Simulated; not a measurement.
Task: BN (wurtzite, P6_3mc) is relaxed with r²SCAN in a plane-wave PAW code. What lattice parameters of the conventional cell result?

Result: a = 2.543 Å, c = 4.207 Å.

Task: Is it a metal or does it have a gap at this level?

Result: A gap of 5.74 eV, indirect.

Measured, for comparison: a (Å) 2.550 [temperature not stated; as given in K. Doll, J. C. Schön, M. Jansen, Physical Review B (2008), arXiv:0810.5476] against 2.543; c (Å) 4.200 [temperature not stated; as given in K. Doll, J. C. Schön, M. Jansen, Physical Review B (2008), arXiv:0810.5476] against 4.207. The calculation is for a static lattice.

The cell was relaxed with r²SCAN under the symmetry of its start.

Potentials: the earlier of the program's two PAW sets. The files were generated under PBE; for other functionals the program regenerates the frozen cores, and for LDA and PBEsol the local potential too.
